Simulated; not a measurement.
# AlH4+ (triplet): wave-function methods side by side at distance Al1–H5 = 3.584 Å, cc-pVDZ

How much of the correlation energy of AlH4+ (triplet) does each wave-function method recover here?

The runs use an electronic-structure code, Gaussian basis; cc-pVDZ, core rule «outside noble gas», up to 5 orbitals frozen.

The runs, in order: UHF; CCSD(T) on ROHF; CCSD(T) on UHF; BCCD(T) on ROHF; CISD; CCSDT(Q) on ROHF; CCSDT(Q) on UHF; CASSCF and MRCISD+Q, 4 electrons in 4 orbitals; CASSCF and NEVPT2, 4 electrons in 4 orbitals; Full CI.

21 further runs of the same task are left out: 12 for a known fault of the program, 8 that didn't finish, 1 set aside as unsound or not needed.

## (1) The geometry

The geometry derives from a PBE0/def2-TZVP stationary point (not a proven minimum). One bond is set to the value named and the two fragments are kept rigid.

5 atoms, charge 1, spin multiplicity 3.

Atoms are counted from 1 here; the program's logs count them from 0.

Bond lengths: Al1–H2 1.663 Å, Al1–H3 1.663 Å, Al1–H4 1.663 Å. Angles: H2–Al1–H3 135.7°, H2–Al1–H4 64.5°, H3–Al1–H4 135.7°.

In the tables R marks a restricted open-shell determinant and U an unrestricted one; 'pair' is the active space of 4 electrons in 4 orbitals; energies count from the table's Hartree-Fock row.

## (2) UHF

in.yaml reads:

```yaml
crystal:
  periodic: [false, false, false]
  atoms:
    - {symbol: Al, position_ang: [-0.023778, 0.052780, 0.023346]}
    - {symbol: H, position_ang: [0.597402, 1.463209, 0.649263]}
    - {symbol: H, position_ang: [-0.648732, -1.354636, 0.652281]}
    - {symbol: H, position_ang: [-0.653673, 1.456301, -0.609352]}
    - {symbol: H, position_ang: [1.341527, -2.977744, -1.317146]}
basis:
  gaussian: {orbitals: cc-pVDZ}
total_charge: 1
magnetization: {spin_polarized: true, initial_magnetization: 2}
hamiltonian: {xc: hf}
output: {orbitals: {seedname: orbitals}}
```

Run with:

```sh
$ dft run in.yaml --threads 1 --pin off --events-out ev --progress --plain --max-ram 2393MiB
```

The log of the run:

```text
Functional definition: HF
  name "HF"
  cite "Fock, Z. Phys. 61, 126 (1930) doi:10.1007/BF01340294"
  parent pbe
  exchange = exact_x
  correlation = 0
352 factors; integrals over basis functions are off by at most 1.2e-3 eV
mean field evaluation 1: about -6632.1630 eV, gradient 7.3e0 eV
mean field evaluation 2: about -6632.1644 eV, gradient 7.3e0 eV
mean field evaluation 4: about -6633.0368 eV, gradient 6.7e-1 eV
mean field evaluation 8: about -6633.0544 eV, gradient 5.8e-3 eV
mean field -6633.05436625 eV, -243.7602519141 hartree, gradient 1.7e-5 eV, S^2 2.038241; 0 other end points of the search recorded, 0 dependent functions left out
reference -6633.05436625 eV, -243.7602519141 hartree; 9, 7 occupied and 29, 31 virtual orbitals, 352 factors
Total energy: -6633.05436625 eV, -243.7602519141 hartree
```

It took 0.18 s on 1 thread of Arm Neoverse V1, shared host.

From the report: ⟨S²⟩ of the determinant 2.038 (pure triplet: 2.00).

## (3) CCSD(T) on ROHF

Edit in.yaml of step 2 so:

```diff
@@ -11,4 +11,3 @@
 total_charge: 1
-magnetization: {spin_polarized: true, initial_magnetization: 2}
-hamiltonian: {xc: hf}
-output: {orbitals: {seedname: orbitals}}
+magnetization: {spin_polarized: false, initial_magnetization: 2}
+correlation: {method: ccsd_t, electrons: outside_noble_gas}
```

The command is unchanged.

The log of the run (excerpt; [...] marks lines left out):

```text
Functional definition: HF
  name "HF"
  cite "Fock, Z. Phys. 61, 126 (1930) doi:10.1007/BF01340294"
  parent pbe
[...]
352 factors; integrals over basis functions are off by at most 1.2e-3 eV
[...]
mean field -6632.84047345 eV, -243.7523914986 hartree, gradient 6.8e-7 eV, S^2 2.000000; 3 other end points of the search recorded, 0 dependent functions left out
[...]
determinant -6632.84047345 eV, -243.7523914986 hartree, with singles and doubles -6635.27467536 eV, -243.8418467690 hartree
determinant -6629.41342661 eV, -243.6264498502 hartree, with singles and doubles -6632.06435483 eV, -243.7238696654 hartree
5 core orbitals not correlated: weight in the atoms' cores, before any rotation towards them, 1.000 or more for the frozen orbitals, at most 0.000 for the correlated occupied ones
reference -6632.84047345 eV, -243.7523914986 hartree; 4, 2 occupied and 29, 31 virtual orbitals, 352 factors
second order -1.68367305 eV of doubles, -0.10979105 eV of singles
cycle   1  -2.39119315 eV  change   -9.2e-2 eV  update   1.9e-2
[...]
cycle  10  -2.40153241 eV  change   -1.2e-6 eV  update   5.2e-6
perturbative correction -0.03799959 eV, -0.0013964593 hartree
Total energy: -6635.28000546 eV, -243.8420426462 hartree
```

It took 0.69 s on 1 thread of Arm Neoverse V1, shared host.

From the report: correlation -2.4395 eV; T1 0.026; largest double amplitude 0.05.

## (4) CCSD(T) on UHF

Edit in.yaml of step 3 so:

```diff
@@ -11,3 +11,3 @@
 total_charge: 1
-magnetization: {spin_polarized: false, initial_magnetization: 2}
+magnetization: {spin_polarized: true, initial_magnetization: 2}
 correlation: {method: ccsd_t, electrons: outside_noble_gas}
```

The command is unchanged.

The log of the run (excerpt; [...] marks lines left out):

```text
Functional definition: HF
  name "HF"
  cite "Fock, Z. Phys. 61, 126 (1930) doi:10.1007/BF01340294"
  parent pbe
[...]
352 factors; integrals over basis functions are off by at most 1.2e-3 eV
[...]
mean field -6633.05436625 eV, -243.7602519141 hartree, gradient 4.1e-6 eV, S^2 2.038241; 1 other end points of the search recorded, 0 dependent functions left out
determinant -6633.05436625 eV, -243.7602519141 hartree, with singles and doubles -6635.26837032 eV, -243.8416150628 hartree
determinant -6629.63579686 eV, -243.6346218060 hartree, with singles and doubles -6632.10348951 eV, -243.7253078383 hartree
5 core orbitals not correlated: weight in the atoms' cores, before any rotation towards them, 1.000 or more for the frozen orbitals, at most 0.000 for the correlated occupied ones
reference -6633.05436625 eV, -243.7602519141 hartree; 4, 2 occupied and 29, 31 virtual orbitals, 352 factors
second order -1.57248457 eV of doubles, -0.00000000 eV of singles
cycle   1  -2.17854485 eV  change   -9.8e-2 eV  update   2.0e-2
[...]
cycle  10  -2.19217880 eV  change   -4.5e-6 eV  update   6.3e-6
perturbative correction -0.03366325 eV, -0.0012371015 hartree
Total energy: -6635.28020830 eV, -243.8420501007 hartree
```

Wall time 0.66 s (1 thread of Arm Neoverse V1, shared host).

From the report: ⟨S²⟩ of the determinant 2.038 (pure triplet: 2.00); correlation -2.2258 eV; T1 0.020; largest double amplitude 0.05.

## (5) BCCD(T) on ROHF

Edit in.yaml of step 4 so:

```diff
@@ -11,3 +11,3 @@
 total_charge: 1
-magnetization: {spin_polarized: true, initial_magnetization: 2}
-correlation: {method: ccsd_t, electrons: outside_noble_gas}
+magnetization: {spin_polarized: false, initial_magnetization: 2}
+correlation: {method: bccd_t, electrons: outside_noble_gas}
```

Same command.

The log of the run (excerpt; [...] marks lines left out):

```text
Functional definition: HF
  name "HF"
  cite "Fock, Z. Phys. 61, 126 (1930) doi:10.1007/BF01340294"
  parent pbe
[...]
352 factors; integrals over basis functions are off by at most 1.2e-3 eV
[...]
mean field -6632.84047345 eV, -243.7523914986 hartree, gradient 6.8e-7 eV, S^2 2.000000; 3 other end points of the search recorded, 0 dependent functions left out
[...]
determinant -6632.84047345 eV, -243.7523914986 hartree, with singles and doubles -6635.27467536 eV, -243.8418467690 hartree
determinant -6629.41342661 eV, -243.6264498502 hartree, with singles and doubles -6632.06435483 eV, -243.7238696654 hartree
5 core orbitals not correlated: weight in the atoms' cores, before any rotation towards them, 1.000 or more for the frozen orbitals, at most 0.000 for the correlated occupied ones
reference -6632.84047345 eV, -243.7523914986 hartree; 4, 2 occupied and 29, 31 virtual orbitals, 352 factors
second order -1.68367305 eV of doubles, -0.10979105 eV of singles
cycle   1  -2.39844816 eV  change   -9.9e-2 eV  update   1.9e-2
[...]
cycle  10  -2.40319952 eV  change   -3.6e-6 eV  update   5.8e-6
perturbative correction -0.03661871 eV, -0.0013457129 hartree
Total energy: -6635.28029169 eV, -243.8420531649 hartree
```

Run time: 0.9 s. Hardware: 1 thread of Arm Neoverse V1, shared host.

From the report: correlation -2.4398 eV; largest double amplitude 0.05.

## (6) CISD

Edit in.yaml of step 5 so:

```diff
@@ -12,2 +12,2 @@
 magnetization: {spin_polarized: false, initial_magnetization: 2}
-correlation: {method: bccd_t, electrons: outside_noble_gas}
+correlation: {active_space: {ras: {orbitals: [2, 2, 29], electrons: 6, max_holes: 2, max_particles: 2}, fixed_orbitals: true}}
```

Launched as before.

The log of the run:

```text
Functional definition: HF
  name "HF"
  cite "Fock, Z. Phys. 61, 126 (1930) doi:10.1007/BF01340294"
  parent pbe
  exchange = exact_x
  correlation = 0
352 factors; integrals over basis functions are off by at most 1.2e-3 eV
mean field evaluation 1: about -6631.8840 eV, gradient 8.5e0 eV
mean field evaluation 2: about -6631.8854 eV, gradient 8.5e0 eV
mean field evaluation 4: about -6632.8060 eV, gradient 1.1e0 eV
mean field evaluation 8: about -6632.8405 eV, gradient 2.6e-4 eV
mean field evaluation 16: about -6630.7949 eV, gradient 9.8e0 eV
mean field -6632.84047345 eV, -243.7523914986 hartree, gradient 6.8e-7 eV, S^2 2.000000; 2 other end points of the search recorded, 0 dependent functions left out
reference -6632.84047345 eV, -243.7523914986 hartree; 9, 7 occupied and 29, 31 virtual orbitals, 352 factors
state -6635.17964365 eV, -243.8383544179 hartree
Total energy: -6635.17964365 eV, -243.8383544179 hartree
```

It took 0.63 s on 1 thread of Arm Neoverse V1, shared host.

From the report: 17,032 determinants.

## (7) CCSDT(Q) on ROHF

Edit in.yaml of step 6 so:

```diff
@@ -12,2 +12,2 @@
 magnetization: {spin_polarized: false, initial_magnetization: 2}
-correlation: {active_space: {ras: {orbitals: [2, 2, 29], electrons: 6, max_holes: 2, max_particles: 2}, fixed_orbitals: true}}
+correlation: {method: ccsdt_q, electrons: outside_noble_gas}
```

Same command.

The log of the run (excerpt; [...] marks lines left out):

```text
Functional definition: HF
  name "HF"
  cite "Fock, Z. Phys. 61, 126 (1930) doi:10.1007/BF01340294"
  parent pbe
[...]
695 factors; integrals over basis functions are off by at most 2.4e-7 eV
[...]
mean field -6632.84050909 eV, -243.7523928082 hartree, gradient 6.9e-7 eV, S^2 2.000000; 3 other end points of the search recorded, 0 dependent functions left out
[...]
determinant -6632.84050909 eV, -243.7523928082 hartree, with singles and doubles -6635.27472267 eV, -243.8418485075 hartree
determinant -6629.41346971 eV, -243.6264514338 hartree, with singles and doubles -6632.06442051 eV, -243.7238720790 hartree
5 core orbitals not correlated: weight in the atoms' cores, before any rotation towards them, 1.000 or more for the frozen orbitals, at most 0.000 for the correlated occupied ones
reference -6632.84050909 eV, -243.7523928082 hartree; 4, 2 occupied and 29, 31 virtual orbitals, 695 factors
second order -1.68370974 eV of doubles, -0.10979119 eV of singles
cycle   1  -2.20171322 eV  change   -4.1e-1 eV  update   5.8e-2
[...]
cycle  18  -2.45539568 eV  change    4.6e-7 eV  update   3.4e-7
perturbative correction -0.00072767 eV, -0.0000267414 hartree
Total energy: -6635.29663244 eV, -243.8426536767 hartree
```

Run time: 6.5 s. Hardware: 1 thread of Arm Neoverse V1, shared host.

From the report: correlation -2.4561 eV; T1 0.026; largest double amplitude 0.05.

## (8) CCSDT(Q) on UHF

Edit in.yaml of step 7 so:

```diff
@@ -11,3 +11,3 @@
 total_charge: 1
-magnetization: {spin_polarized: false, initial_magnetization: 2}
+magnetization: {spin_polarized: true, initial_magnetization: 2}
 correlation: {method: ccsdt_q, electrons: outside_noble_gas}
```

Launched as before.

The log of the run (excerpt; [...] marks lines left out):

```text
Functional definition: HF
  name "HF"
  cite "Fock, Z. Phys. 61, 126 (1930) doi:10.1007/BF01340294"
  parent pbe
[...]
695 factors; integrals over basis functions are off by at most 2.4e-7 eV
[...]
mean field -6633.05440247 eV, -243.7602532450 hartree, gradient 4.2e-6 eV, S^2 2.038242; 1 other end points of the search recorded, 0 dependent functions left out
determinant -6633.05440247 eV, -243.7602532450 hartree, with singles and doubles -6635.26841811 eV, -243.8416168189 hartree
determinant -6629.63583877 eV, -243.6346233462 hartree, with singles and doubles -6632.10355167 eV, -243.7253101226 hartree
5 core orbitals not correlated: weight in the atoms' cores, before any rotation towards them, 1.000 or more for the frozen orbitals, at most 0.000 for the correlated occupied ones
reference -6633.05440247 eV, -243.7602532450 hartree; 4, 2 occupied and 29, 31 virtual orbitals, 695 factors
second order -1.57252009 eV of doubles, -0.00000000 eV of singles
cycle   1  -1.96059331 eV  change   -3.9e-1 eV  update   5.8e-2
[...]
cycle  18  -2.24154456 eV  change    5.7e-7 eV  update   4.2e-7
perturbative correction -0.00077306 eV, -0.0000284093 hartree
Total energy: -6635.29672009 eV, -243.8426568976 hartree
```

Run time: 6 s. Hardware: 1 thread of Arm Neoverse V1, shared host.

From the report: ⟨S²⟩ of the determinant 2.038 (pure triplet: 2.00); correlation -2.2423 eV; T1 0.021; largest double amplitude 0.05.

## (9) CASSCF and MRCISD+Q, 4 electrons in 4 orbitals

Edit in.yaml of step 8 so:

```diff
@@ -11,3 +11,3 @@
 total_charge: 1
-magnetization: {spin_polarized: true, initial_magnetization: 2}
-correlation: {method: ccsdt_q, electrons: outside_noble_gas}
+magnetization: {spin_polarized: false, initial_magnetization: 2}
+correlation: {method: fic_mrcisd_q, electrons: outside_noble_gas, active_space: {window: {electrons: 4, orbitals: 4}}}
```

The command is unchanged.

The log of the run (excerpt; [...] marks lines left out):

```text
Functional definition: HF
  name "HF"
  cite "Fock, Z. Phys. 61, 126 (1930) doi:10.1007/BF01340294"
  parent pbe
[...]
352 factors; integrals over basis functions are off by at most 1.2e-3 eV
[...]
mean field -6632.84047345 eV, -243.7523914986 hartree, gradient 6.8e-7 eV, S^2 2.000000; 2 other end points of the search recorded, 0 dependent functions left out
reference -6632.84047345 eV, -243.7523914986 hartree; 9, 7 occupied and 29, 31 virtual orbitals, 352 factors
state -6633.35021465 eV, -243.7711241421 hartree
contracted CI cycle   1: correlation 0.00000000 eV, 0.0000000000 hartree, residual 9.49e0 eV
contracted CI cycle   2: correlation -1.77440555 eV, -0.0652082013 hartree, residual 1.97e0 eV
contracted CI cycle   3: correlation -1.86076218 eV, -0.0683817488 hartree, residual 5.88e-1 eV
contracted CI cycle   4: correlation -1.86984880 eV, -0.0687156759 hartree, residual 2.26e-1 eV
contracted CI cycle   5: correlation -1.87127057 eV, -0.0687679249 hartree, residual 9.20e-2 eV
contracted CI cycle   6: correlation -1.87151264 eV, -0.0687768210 hartree, residual 4.02e-2 eV
contracted CI cycle   7: correlation -1.87155041 eV, -0.0687782090 hartree, residual 1.37e-2 eV
contracted CI cycle   8: correlation -1.87155530 eV, -0.0687783886 hartree, residual 6.35e-3 eV
contracted CI cycle   9: correlation -1.87155629 eV, -0.0687784251 hartree, residual 2.40e-3 eV
contracted CI cycle  10: correlation -1.87155644 eV, -0.0687784304 hartree, residual 9.00e-4 eV
state -6633.35021465 eV, -243.7711241421 hartree; corrected -6635.32337092 eV, -243.8436362975 hartree
Total energy: -6635.32337092 eV, -243.8436362975 hartree
```

It took 0.63 s on 1 thread of Arm Neoverse V1, shared host.

From the report: 18 determinants; active occupations 1.96, 1.00, 1.00, 0.04.

## (10) CASSCF and NEVPT2, 4 electrons in 4 orbitals

Edit in.yaml of step 9 so:

```diff
@@ -12,2 +12,2 @@
 magnetization: {spin_polarized: false, initial_magnetization: 2}
-correlation: {method: fic_mrcisd_q, electrons: outside_noble_gas, active_space: {window: {electrons: 4, orbitals: 4}}}
+correlation: {method: sc_nevpt2, electrons: outside_noble_gas, active_space: {window: {electrons: 4, orbitals: 4}}}
```

Same command.

The log of the run:

```text
Functional definition: HF
  name "HF"
  cite "Fock, Z. Phys. 61, 126 (1930) doi:10.1007/BF01340294"
  parent pbe
  exchange = exact_x
  correlation = 0
352 factors; integrals over basis functions are off by at most 1.2e-3 eV
mean field evaluation 1: about -6631.8840 eV, gradient 8.5e0 eV
mean field evaluation 2: about -6631.8854 eV, gradient 8.5e0 eV
mean field evaluation 4: about -6632.8060 eV, gradient 1.1e0 eV
mean field evaluation 8: about -6632.8405 eV, gradient 2.6e-4 eV
mean field evaluation 16: about -6630.7949 eV, gradient 9.8e0 eV
mean field -6632.84047345 eV, -243.7523914986 hartree, gradient 6.8e-7 eV, S^2 2.000000; 2 other end points of the search recorded, 0 dependent functions left out
reference -6632.84047345 eV, -243.7523914986 hartree; 9, 7 occupied and 29, 31 virtual orbitals, 352 factors
state -6633.35021465 eV, -243.7711241421 hartree
state -6633.35021465 eV, -243.7711241421 hartree; corrected -6634.74868905 eV, -243.8225171284 hartree
Total energy: -6634.74868905 eV, -243.8225171284 hartree
```

Wall time 0.36 s (1 thread of Arm Neoverse V1, shared host).

From the report: 18 determinants; active occupations 1.96, 1.00, 1.00, 0.04.

## (11) Full CI

Edit in.yaml of step 10 so:

```diff
@@ -12,2 +12,2 @@
 magnetization: {spin_polarized: false, initial_magnetization: 2}
-correlation: {method: sc_nevpt2, electrons: outside_noble_gas, active_space: {window: {electrons: 4, orbitals: 4}}}
+correlation: {method: fci, electrons: outside_noble_gas}
```

Launched as before.

The log of the run:

```text
Functional definition: HF
  name "HF"
  cite "Fock, Z. Phys. 61, 126 (1930) doi:10.1007/BF01340294"
  parent pbe
  exchange = exact_x
  correlation = 0
695 factors; integrals over basis functions are off by at most 2.4e-7 eV
mean field evaluation 1: about -6631.8838 eV, gradient 8.5e0 eV
mean field evaluation 2: about -6631.8854 eV, gradient 8.5e0 eV
mean field evaluation 4: about -6632.8061 eV, gradient 1.1e0 eV
mean field evaluation 8: about -6632.8405 eV, gradient 2.6e-4 eV
mean field evaluation 16: about -6630.7864 eV, gradient 9.9e0 eV
mean field -6632.84050909 eV, -243.7523928082 hartree, gradient 6.9e-7 eV, S^2 2.000000; 2 other end points of the search recorded, 0 dependent functions left out
5 core orbitals not correlated: weight in the atoms' cores, before any rotation towards them, 1.000 or more for the frozen orbitals, at most 0.000 for the correlated occupied ones
reference -6632.84050909 eV, -243.7523928082 hartree; 4, 2 occupied and 29, 31 virtual orbitals, 695 factors
state -6635.29687994 eV, -243.8426627721 hartree
Total energy: -6635.29687994 eV, -243.8426627721 hartree
```

It took 1.8 min on 1 thread of Arm Neoverse V1, shared host; peak memory 1.4 GiB.

From the report: 14,883,000 determinants, symmetry A''.

## (12) How many determinants matter

Natural occupations of the FCI state about the gap (report; correlated orbitals 1 to 10): 1.949, 1.926, 1.000, 0.996, 0.049, 0.018, 0.017, 0.010, 0.006, 0.006. The count of effectively unpaired electrons, Σ n²(2 − n)², is 2.04; a single determinant of this spin has 2.

## (13) The ladder

The yardstick is full CI for this spin, exact in this basis with these frozen cores. Rows without a time come out of other runs: HF, MP2 and CCSD of CCSD(T), CCSDT of CCSDT(Q), CASSCF and MRCISD of the multireference runs.

```
       method  energy from the lowest RHF (meV)  from FCI (meV)     time
          RHF                               0.0         +2456.4         
          UHF                            -213.9         +2242.5         
         RMP2                           -1793.5          +662.9         
         UMP2                           -1786.4          +670.0         
         CISD                           -2339.2          +117.2   0.63 s
        RCCSD                           -2401.5           +54.9         
        UCCSD                           -2406.1           +50.3         
     RCCSD(T)                           -2439.5           +16.9   0.69 s
     UCCSD(T)                           -2439.7           +16.7   0.66 s
      BCCD(T)                           -2439.8           +16.6    0.9 s
       RCCSDT                           -2455.4            +1.0         
       UCCSDT                           -2455.5            +0.9         
    RCCSDT(Q)                           -2456.2            +0.2    6.5 s
    UCCSDT(Q)                           -2456.2            +0.2      6 s
  CASSCF pair                            -509.7         +1946.7         
  NEVPT2 pair                           -1908.2          +548.2   0.36 s
  MRCISD pair                           -2381.3           +75.1         
MRCISD+Q pair                           -2482.9           -26.5   0.63 s
          FCI                           -2456.4               0  1.8 min
```

Among the levels timed on like hardware and quicker than the yardstick, those that no quicker one beats, quickest first: NEVPT2 pair (0.36 s, +548.2 meV); MRCISD+Q pair (0.63 s, -26.5 meV); UCCSD(T) (0.66 s, +16.7 meV); BCCD(T) (0.9 s, +16.6 meV); UCCSDT(Q) (6 s, +0.2 meV). Runs this short are mostly start-up, so their order is noise.

## (14) Outcome

| quantity | value |
| --- | --- |
| FCI below the RHF energy | -2.4564 eV |
| RMP2 from FCI | +662.9 meV |
| UMP2 from FCI | +670.0 meV |
| RCCSD from FCI | +54.9 meV |
| RCCSD(T) from FCI | +16.9 meV |
| UCCSD(T) from FCI | +16.7 meV |
| RCCSDT(Q) from FCI | +0.2 meV |
| UCCSDT(Q) from FCI | +0.2 meV |
| NEVPT2 pair from FCI | +548.2 meV |
| MRCISD+Q pair from FCI | -26.5 meV |
| levels within 1 kcal/mol (43 meV) | RCCSD(T), UCCSD(T), BCCD(T), RCCSDT, UCCSDT, RCCSDT(Q), UCCSDT(Q), MRCISD+Q pair |
| T1 diagnostic | 0.026 |
| effectively unpaired electrons | 2.04 |

RCCSD(T) lands +16.9 meV from the yardstick (0.7 % of the correlation energy). MRCISD+Q pair falls below full CI: the +Q correction isn't variational, and the cores differ from full CI's. One determinant dominates. Of the multireference levels listed MRCISD+Q pair comes nearest in total energy (-26.5 meV), which doesn't show that its space is the better one. These misses are within one basis, not against nature; the frozen cores of restricted and unrestricted runs differ, which can shift their rows.
